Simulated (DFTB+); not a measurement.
DFTB+ input (SCC-DFTB): The folder sk holds the Slater-Koster set scc that CP2K ships.

```
Geometry = xyzFormat {
10

N      0.01213582     0.03594258     1.43484202
C     -0.01076327     0.04402648    -1.35230364
C      0.01775233     1.27745360     0.81209974
C     -0.00350109    -1.09449745     0.72498945
C     -0.01557349    -1.16690233    -0.66385173
C      0.00549068     1.21962009    -0.61501389
H     -0.01964327     0.05668285    -2.44312951
H     -0.00681822    -2.02556725     1.30061357
H     -0.02808054    -2.12467032    -1.17531637
H      0.00916037     2.16375436    -1.16158136
}
Driver = GeometryOptimization {
  Optimizer = Rational {}
  MaxSteps = 500
  OutputPrefix = "geo_end"
  Convergence { GradElem = 1e-5 }
}
Hamiltonian = DFTB {
  SCC = Yes
  SCCTolerance = 1e-8
  MaxSCCIterations = 300
  Charge = -1
  SlaterKosterFiles = Type2FileNames {
    Prefix = "sk/"
    Separator = ""
    Suffix = ".spl"
    LowerCaseTypeName = Yes
  }
  MaxAngularMomentum {
    C = "p"
    H = "s"
    N = "p"
  }
  Filling = Fermi { Temperature [K] = 0 }
}
ParserOptions { ParserVersion = 14 }
```

Output:

```
|===============================================================================
|
|  DFTB+ development version
|
|  Copyright (C) 2006 - 2025  DFTB+ developers group
|
|===============================================================================
|
|  When publishing results obtained with DFTB+, please cite the following
|  reference:
|
|    Recent Developments in DFTB+, a Software Package for Efficient Atomistic
|    Quantum Mechanical Simulations, J. Phys. Chem. A 129, 5373−5390 (2025).
|    [https://doi.org/10.1021/acs.jpca.5c01146]
|
|  You should also cite additional publications crediting the parametrization
|  data you use. Please consult the documentation of the SK-files for the
|  references.
|
|===============================================================================

Reading input file 'dftb_in.hsd'
Parser version: 14

--------------------------------------------------------------------------------
Reading SK-files:
./sk/nn.spl
./sk/nc.spl
./sk/nh.spl
./sk/cc.spl
./sk/ch.spl
./sk/hh.spl
Done.

Processed input in HSD format written to 'dftb_pin.hsd'

Starting initialization...
--------------------------------------------------------------------------------
WARNING!
-> Dipole printed for a charged system : origin dependent quantity
Mode:                        Geometry optimisation relaxation
Self consistent charges:     Yes
SCC-tolerance:                 0.100000E-07
Max. scc iterations:                    300
Shell resolved Hubbard:      No
Spin polarisation:           No
Nr. of up electrons:            15.000000
Nr. of down electrons:          15.000000
Periodic boundaries:         No
Electronic solver:           Relatively robust
Mixer:                       Broyden mixer
Mixing parameter:                  0.200000
Nr. of chrg. vec. in memory:            300
Max. SCC-cycles:                        300
Max. nr. of geometry steps:             500
Electronic temperature:              0.100000E-07 H      0.272114E-06 eV
Initial charges:             Set automatically (system chrg:  -0.100E+01)
Included shells:             N:  s, p
                             C:  s, p
                             H:  s
[...]
    3      -0.42703651
    4       0.05319558
    5      -0.16753549
    6      -0.05188019
    7      -0.00846667
    8      -0.04593671
    9       0.00291213
   10      -0.03322841

Nr. of electrons (up):     30.00000000
Atom populations (up)
 Atom       Population
    1       5.23779183
    2       4.08423189
    3       4.42703651
    4       3.94680442
    5       4.16753549
    6       4.05188019
    7       1.00846667
    8       1.04593671
    9       0.99708787
   10       1.03322841

l-shell populations (up)
 Atom Sh.   l       Population
    1   1   0       1.48736446
    1   2   1       3.75042737
    2   1   0       1.20945527
    2   2   1       2.87477662
    3   1   0       1.47375791
    3   2   1       2.95327860
    4   1   0       1.17280304
    4   2   1       2.77400137
    5   1   0       1.20767204
    5   2   1       2.95986345
    6   1   0       1.21657483
    6   2   1       2.83530536
    7   1   0       1.00846667
    8   1   0       1.04593671
    9   1   0       0.99708787
   10   1   0       1.03322841

Orbital populations (up)
 Atom Sh.   l   m       Population  Label
    1   1   0   0       1.48736446  s
    1   2   1  -1       1.00132570  p_y
    1   2   1   0       1.64767081  p_z
    1   2   1   1       1.10143086  p_x
    2   1   0   0       1.20945527  s
    2   2   1  -1       0.94714445  p_y
    2   2   1   0       0.88483821  p_z
    2   2   1   1       1.04279397  p_x
    3   1   0   0       1.47375791  s
    3   2   1  -1       1.25188868  p_y
    3   2   1   0       0.99442031  p_z
    3   2   1   1       0.70696962  p_x
    4   1   0   0       1.17280304  s
    4   2   1  -1       0.89046879  p_y
    4   2   1   0       0.87777776  p_z
    4   2   1   1       1.00575482  p_x
    5   1   0   0       1.20767204  s
    5   2   1  -1       0.89600410  p_y
    5   2   1   0       0.93482060  p_z
    5   2   1   1       1.12903875  p_x
    6   1   0   0       1.21657483  s
    6   2   1  -1       0.86843718  p_y
    6   2   1   0       0.95281392  p_z
    6   2   1   1       1.01405425  p_x
    7   1   0   0       1.00846667  s
    8   1   0   0       1.04593671  s
    9   1   0   0       0.99708787  s
   10   1   0   0       1.03322841  s

Fermi level:                         0.1315562930 H            3.5798 eV
Band energy:                        -5.1030197799 H         -138.8602 eV
TS:                                  0.0000000000 H            0.0000 eV
Band free energy (E-TS):            -5.1030197799 H         -138.8602 eV
Extrapolated E(0K):                 -5.1030197799 H         -138.8602 eV
Input / Output electrons (q):     30.0000000000     30.0000000000

Energy H0:                         -12.9855953901 H         -353.3560 eV
Energy SCC:                          0.1445865927 H            3.9344 eV
Total Electronic energy:           -12.8410087974 H         -349.4216 eV
Repulsive energy:                    0.4370568794 H           11.8929 eV
Total energy:                      -12.4039519180 H         -337.5287 eV
Extrapolated to 0:                 -12.4039519180 H         -337.5287 eV
Total Mermin free energy:          -12.4039519180 H         -337.5287 eV
Force related energy:              -12.4039519180 H         -337.5287 eV

Non-constrained calculation

SCC converged

Full geometry written in geo_end.{xyz|gen}

Warning: dipole moment is not defined absolutely!
Dipole moment:   -0.01408997   -0.90328562   -0.76076462 au
Dipole moment:   -0.03581312   -2.29592322   -1.93367095 Debye

Geometry converged
```

The dipole moment of an ion depends on the origin.
